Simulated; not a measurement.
# C3H5NO: a spread of methods and bases

How do the results and run time of C3H5NO respond when the settings are drawn wide?

Program: an electronic-structure code, Gaussian basis. Level of theory: the settings change from run to run. These are calculated values, not measurements.

### 1 The geometry

The structure was relaxed beforehand with PBE0-D4 in a triple-zeta def2 set.

SMILES `C1=NCCO1`, 10 atoms, charge 0, spin multiplicity 1.

Atoms are counted from 1 here; the program's logs count them from 0.

Bond lengths: C1–N2 1.260 Å, C1–O5 1.347 Å, C1–H6 1.084 Å, N2–C3 1.463 Å, C3–C4 1.539 Å, C3–H7 1.093 Å, C3–H8 1.093 Å, C4–O5 1.441 Å, C4–H9 1.091 Å, C4–H10 1.091 Å. Angles: N2–C1–O5 120.0°, N2–C1–H6 125.4°, O5–C1–H6 114.6°, C1–N2–C3 105.9°, N2–C3–C4 104.8°, N2–C3–H7 109.7°, N2–C3–H8 109.6°, C4–C3–H7 112.7°, C4–C3–H8 112.7°, H7–C3–H8 107.4°, C3–C4–O5 103.9°, C3–C4–H9 113.7°, C3–C4–H10 113.6°, O5–C4–H9 108.1°, O5–C4–H10 108.0°, H9–C4–H10 109.1°, C1–O5–C4 105.4°.

As a file:

```xyz
10
C3H5NO
C    -1.2569    0.5604   -0.4167
N    -1.1790   -0.6878   -0.2650
C     0.1992   -0.9559    0.1462
C     0.8680    0.4288    0.2056
O    -0.1778    1.3352   -0.1946
H    -2.1451    1.1010   -0.7237
H     0.2028   -1.4672    1.1119
H     0.6744   -1.6226   -0.5776
H     1.7007    0.5442   -0.4898
H     1.1968    0.7127    1.2067
```

### 2 B3LYP/def2-TZVP

This run has charge -1, multiplicity 2, atoms shaken by 0.15 Å, a point charge of 0.50 e beside it, D3(BJ) dispersion.

Contents of in.yaml:

```yaml
crystal:
  periodic: [false, false, false]
  atoms:
    - {symbol: C, position_ang: [-1.242350, 0.658894, -0.424033]}
    - {symbol: N, position_ang: [-1.315560, -0.845548, -0.256051]}
    - {symbol: C, position_ang: [0.005429, -1.054278, 0.210292]}
    - {symbol: C, position_ang: [0.883337, 0.269556, -0.109638]}
    - {symbol: O, position_ang: [-0.294640, 1.411012, -0.289210]}
    - {symbol: H, position_ang: [-1.970785, 1.048085, -0.739512]}
    - {symbol: H, position_ang: [0.374084, -1.425566, 1.031720]}
    - {symbol: H, position_ang: [0.652881, -1.709545, -0.487772]}
    - {symbol: H, position_ang: [1.698607, 0.307807, -0.508666]}
    - {symbol: H, position_ang: [1.188822, 0.699142, 0.928089]}
basis:
  gaussian: {orbitals: def2-TZVP, point_charges: [{charge: 0.50, position_ang: [5.859, -0.959, -0.856]}]}
total_charge: -1
magnetization: {spin_polarized: true, initial_magnetization: 1}
hamiltonian: {xc: {name: B3LYP}, dispersion: d3bj}
output: {forces: true}
```

On the command line:

```
dft run in.yaml --threads 2 --pin off --events-out ev --progress --plain --max-ram 4352MiB
```

Log:

```text
Functional definition: B3LYP
  name "B3LYP"
  cite "Stephens, Devlin, Chabalowski & Frisch, J. Phys. Chem. 98, 11623 (1994) doi:10.1021/j100096a001"
  cite "Becke, Phys. Rev. A 38, 3098 (1988) doi:10.1103/PhysRevA.38.3098"
  cite "Lee, Yang & Parr, Phys. Rev. B 37, 785 (1988) doi:10.1103/PhysRevB.37.785"
  cite "Vosko, Wilk & Nusair, Can. J. Phys. 58, 1200 (1980) doi:10.1139/p80-159"
  parameter a0 = 0.2
  parameter ax = 0.72
  parameter ac = 0.81
  exchange = (1 - a0 - ax)*slater_x + ax*b88_x + a0*exact_x
  correlation = (1 - ac)*vwn_rpa_c + ac*lyp_c
1066 factors; their error is unknown
mean field evaluation 1: about -6720.8408 eV, gradient 3.2e1 eV
mean field evaluation 2: about -6711.6751 eV, gradient 5.4e1 eV
mean field evaluation 4: about -6725.4534 eV, gradient 6.5e0 eV
mean field evaluation 8: about -6725.6383 eV, gradient 2.6e-1 eV
mean field evaluation 16: about -6725.6299 eV, gradient 3.1e-3 eV
mean field evaluation 32: about -6725.5917 eV, gradient 2.6e0 eV
mean field -6725.62990612 eV, -247.1623402543 hartree, gradient 3.3e-5 eV, S^2 0.755929; 3 other end points of the search recorded, 0 dependent functions left out
the calculation of the forces begins
reference -6725.63016184 eV, -247.1623496517 hartree; 20, 19 occupied and 165, 166 virtual orbitals, 1066 factors
Total energy: -6725.94783111 eV, -247.1740237823 hartree
Atom 0 at    -1.242350     0.658894    -0.424033 Å, force     2.207282   -11.371707     3.667131 eV/Å
Atom 1 at    -1.315560    -0.845548    -0.256051 Å, force     0.685323     5.138741     0.760380 eV/Å
Atom 2 at     0.005429    -1.054278     0.210292 Å, force     2.272238     2.192513    -7.807658 eV/Å
Atom 3 at     0.883337     0.269556    -0.109638 Å, force    -6.807482    -0.560477     9.479713 eV/Å
Atom 4 at    -0.294640     1.411012    -0.289210 Å, force     4.280935     2.450059     0.701842 eV/Å
Atom 5 at    -1.970785     1.048085    -0.739512 Å, force   -10.931983     4.994287    -5.158340 eV/Å
Atom 6 at     0.374084    -1.425566     1.031720 Å, force     0.402828    -1.861865     5.614448 eV/Å
Atom 7 at     0.652881    -1.709545    -0.487772 Å, force    -0.724843    -0.387106    -0.004767 eV/Å
Atom 8 at     1.698607     0.307807    -0.508666 Å, force     9.013161    -0.133790    -6.261951 eV/Å
Atom 9 at     1.188822     0.699142     0.928089 Å, force    -0.201853    -0.485782    -1.013599 eV/Å
Dipole moment:     0.120756     0.338317     0.106218 e Å
```

Wall time 10 s (2 threads of Arm Neoverse V1, shared host).

Largest force 13.079 eV/Å, ⟨S²⟩ 0.756.

### 3 r2SCANh/def2-TZVPD

Options: atoms shaken by 0.03 Å.

Contents of in.yaml:

```yaml
crystal:
  periodic: [false, false, false]
  atoms:
    - {symbol: C, position_ang: [-1.259177, 0.576000, -0.430503]}
    - {symbol: N, position_ang: [-1.198889, -0.681315, -0.291870]}
    - {symbol: C, position_ang: [0.181923, -0.939807, 0.157801]}
    - {symbol: C, position_ang: [0.806404, 0.450655, 0.210387]}
    - {symbol: O, position_ang: [-0.125009, 1.316060, -0.144896]}
    - {symbol: H, position_ang: [-2.102084, 1.107154, -0.698429]}
    - {symbol: H, position_ang: [0.212587, -1.445801, 1.099856]}
    - {symbol: H, position_ang: [0.666211, -1.604868, -0.587923]}
    - {symbol: H, position_ang: [1.711131, 0.576085, -0.466613]}
    - {symbol: H, position_ang: [1.189698, 0.723071, 1.198339]}
basis:
  gaussian: {orbitals: def2-TZVPD}
hamiltonian: {xc: {name: r2SCANh}}
```

The command is unchanged.

Log:

```text
Functional definition: r2SCANh
  name "r2SCANh"
  cite "Bursch, Neugebauer, Ehlert & Grimme, J. Chem. Phys. 156, 134105 (2022) doi:10.1063/5.0086040"
  cite "Furness, Kaplan, Ning, Perdew & Sun, J. Phys. Chem. Lett. 11, 8208 (2020) doi:10.1021/acs.jpclett.0c02405"
  cite "Furness, Kaplan, Ning, Perdew & Sun, J. Phys. Chem. Lett. 11, 9248 (2020) doi:10.1021/acs.jpclett.0c03077"
  parent r2scan
  parameter a = 0.1
  parameter k0 = 0.174
  parameter k1 = 0.065
  parameter a1 = 4.9479
  exchange = (1 - a)*r2scan_x(k0 = k0, k1 = k1, a1 = a1) + a*exact_x
  correlation = r2scan_c
1140 factors; their error is unknown
mean field evaluation 1: about -6720.0501 eV, gradient 5.7e1 eV
mean field evaluation 2: about -6713.8767 eV, gradient 7.7e1 eV
mean field evaluation 4: about -6726.8852 eV, gradient 7.7e0 eV
mean field evaluation 8: about -6726.9723 eV, gradient 6.5e-1 eV
mean field evaluation 16: about -6726.9729 eV, gradient 1.8e-5 eV
mean field -6726.97285075 eV, -247.2116925589 hartree, gradient 1.8e-5 eV, S^2 0.000000; 0 other end points of the search recorded, 0 dependent functions left out
reference -6726.97286354 eV, -247.2116930292 hartree; 19, 19 occupied and 214, 214 virtual orbitals, 1140 factors
Total energy: -6726.97286354 eV, -247.2116930292 hartree
```

Wall time 7.5 s (2 threads of Arm Neoverse V1, shared host).

### 4 wPBEh/def2-mTZVPP

Options: atoms shaken by 0.03 Å.

Contents of in.yaml:

```yaml
crystal:
  periodic: [false, false, false]
  atoms:
    - {symbol: C, position_ang: [-1.226344, 0.533827, -0.468299]}
    - {symbol: N, position_ang: [-1.176675, -0.720377, -0.255424]}
    - {symbol: C, position_ang: [0.185738, -0.911086, 0.123184]}
    - {symbol: C, position_ang: [0.899434, 0.435638, 0.260226]}
    - {symbol: O, position_ang: [-0.174989, 1.321161, -0.166695]}
    - {symbol: H, position_ang: [-2.152487, 1.115216, -0.679594]}
    - {symbol: H, position_ang: [0.180275, -1.513783, 1.142876]}
    - {symbol: H, position_ang: [0.600112, -1.609778, -0.540052]}
    - {symbol: H, position_ang: [1.728264, 0.521294, -0.473692]}
    - {symbol: H, position_ang: [1.276445, 0.746216, 1.229696]}
basis:
  gaussian: {orbitals: def2-mTZVPP}
hamiltonian: {xc: {name: wPBEh}}
```

Launched as before.

Log:

```text
Functional definition: wPBEh
  name "wPBEh"
  cite "Heyd, Scuseria & Ernzerhof, J. Chem. Phys. 118, 8207 (2003) doi:10.1063/1.1564060"
  cite "Krukau, Vydrov, Izmaylov & Scuseria, J. Chem. Phys. 125, 224106 (2006) doi:10.1063/1.2404663"
  cite "Heyd & Scuseria, J. Chem. Phys. 120, 7274 (2004) doi:10.1063/1.1668634"
  cite "Ernzerhof & Perdew, J. Chem. Phys. 109, 3313 (1998) doi:10.1063/1.476928"
  cite "Perdew, Burke & Ernzerhof, Phys. Rev. Lett. 77, 3865 (1996) doi:10.1103/PhysRevLett.77.3865"
  parent pbe
  parameter a = 0.25
  parameter omega = 0.11/bohr
  exchange = wpbe_x - a*pbe_x_sr(omega) + a*exact_x_sr(omega)
  correlation = pbe_c
1147 factors; their error is unknown
89 factors; integrals over basis functions are off by at most 2.9e-7 eV
mean field evaluation 1: about -6716.6948 eV, gradient 5.7e1 eV
mean field evaluation 2: about -6708.5156 eV, gradient 8.2e1 eV
mean field evaluation 4: about -6723.5375 eV, gradient 7.2e0 eV
mean field evaluation 8: about -6723.6337 eV, gradient 3.6e-1 eV
mean field evaluation 16: about -6723.6340 eV, gradient 3.7e-5 eV
mean field -6723.63398336 eV, -247.0889914457 hartree, gradient 3.7e-5 eV, S^2 0.000000; 0 other end points of the search recorded, 0 dependent functions left out
reference -6723.63401375 eV, -247.0889925626 hartree; 19, 19 occupied and 111, 111 virtual orbitals, 1147 factors
Total energy: -6723.63401375 eV, -247.0889925626 hartree
```

It took 1.9 s on 2 threads of Arm Neoverse V1, shared host.

### 5 r2SCAN50/6-31++G**

Set apart from the defaults: charge +1, multiplicity 2, restricted open-shell orbitals.

Contents of in.yaml:

```yaml
crystal:
  periodic: [false, false, false]
  atoms:
    - {symbol: C, position_ang: [-1.256867, 0.560390, -0.416715]}
    - {symbol: N, position_ang: [-1.178951, -0.687752, -0.264996]}
    - {symbol: C, position_ang: [0.199160, -0.955934, 0.146250]}
    - {symbol: C, position_ang: [0.868017, 0.428791, 0.205573]}
    - {symbol: O, position_ang: [-0.177759, 1.335242, -0.194563]}
    - {symbol: H, position_ang: [-2.145129, 1.100979, -0.723721]}
    - {symbol: H, position_ang: [0.202822, -1.467166, 1.111858]}
    - {symbol: H, position_ang: [0.674386, -1.622620, -0.577632]}
    - {symbol: H, position_ang: [1.700737, 0.544226, -0.489846]}
    - {symbol: H, position_ang: [1.196784, 0.712744, 1.206693]}
basis:
  gaussian: {orbitals: "6-31++G**"}
total_charge: 1
magnetization: {spin_polarized: false, initial_magnetization: 1}
hamiltonian: {xc: {name: r2SCAN50}}
output: {forces: true}
```

The command is unchanged.

Log:

```text
Functional definition: r2SCAN50
  name "r2SCAN50"
  cite "Bursch, Neugebauer, Ehlert & Grimme, J. Chem. Phys. 156, 134105 (2022) doi:10.1063/5.0086040"
  cite "Furness, Kaplan, Ning, Perdew & Sun, J. Phys. Chem. Lett. 11, 8208 (2020) doi:10.1021/acs.jpclett.0c02405"
  cite "Furness, Kaplan, Ning, Perdew & Sun, J. Phys. Chem. Lett. 11, 9248 (2020) doi:10.1021/acs.jpclett.0c03077"
  parent r2scan
  parameter a = 0.5
  parameter k0 = 0.174
  parameter k1 = 0.065
  parameter a1 = 4.9479
  exchange = (1 - a)*r2scan_x(k0 = k0, k1 = k1, a1 = a1) + a*exact_x
  correlation = r2scan_c
1132 factors; integrals over basis functions are off by at most 1.2e-3 eV
mean field evaluation 1: about -6706.7283 eV, gradient 5.4e1 eV
mean field evaluation 2: about -6706.8102 eV, gradient 5.4e1 eV
mean field evaluation 4: about -6713.7157 eV, gradient 6.8e0 eV
mean field evaluation 8: about -6713.8815 eV, gradient 1.1e0 eV
mean field evaluation 16: about -6713.8902 eV, gradient 8.8e-3 eV
mean field evaluation 32: about -6713.6690 eV, gradient 1.0e0 eV
mean field -6713.89016496 eV, -246.7309127242 hartree, gradient 3.8e-5 eV, S^2 0.750000; 2 other end points of the search recorded, 0 dependent functions left out
the calculation of the forces begins
reference -6713.89018859 eV, -246.7309135926 hartree; 19, 18 occupied and 106, 107 virtual orbitals, 1132 factors
Total energy: -6713.89018859 eV, -246.7309135926 hartree
Atom 0 at    -1.256867     0.560390    -0.416715 Å, force     0.785959     5.839861    -0.406194 eV/Å
Atom 1 at    -1.178951    -0.687752    -0.264996 Å, force     2.187874    -3.431609     0.969522 eV/Å
Atom 2 at     0.199160    -0.955934     0.146250 Å, force    -0.622213     1.249894    -0.255923 eV/Å
Atom 3 at     0.868017     0.428791     0.205573 Å, force     0.063631    -0.459403     0.021839 eV/Å
Atom 4 at    -0.177759     1.335242    -0.194563 Å, force    -1.928123    -3.037255    -0.192096 eV/Å
Atom 5 at    -2.145129     1.100979    -0.723721 Å, force     0.166051    -0.096402     0.054000 eV/Å
Atom 6 at     0.202822    -1.467166     1.111858 Å, force    -0.167084    -0.176136    -0.109240 eV/Å
Atom 7 at     0.674386    -1.622620    -0.577632 Å, force    -0.197748    -0.157567     0.025819 eV/Å
Atom 8 at     1.700737     0.544226    -0.489846 Å, force    -0.183812     0.149759     0.083282 eV/Å
Atom 9 at     1.196784     0.712744     1.206693 Å, force    -0.104533     0.118858    -0.191010 eV/Å
Dipole moment:     0.239463    -0.063580     0.074891 e Å
```

Run time: 14 s. Hardware: 2 threads of Arm Neoverse V1, shared host.

Largest force 5.906 eV/Å.

(Part 1 of 2 ends here.)
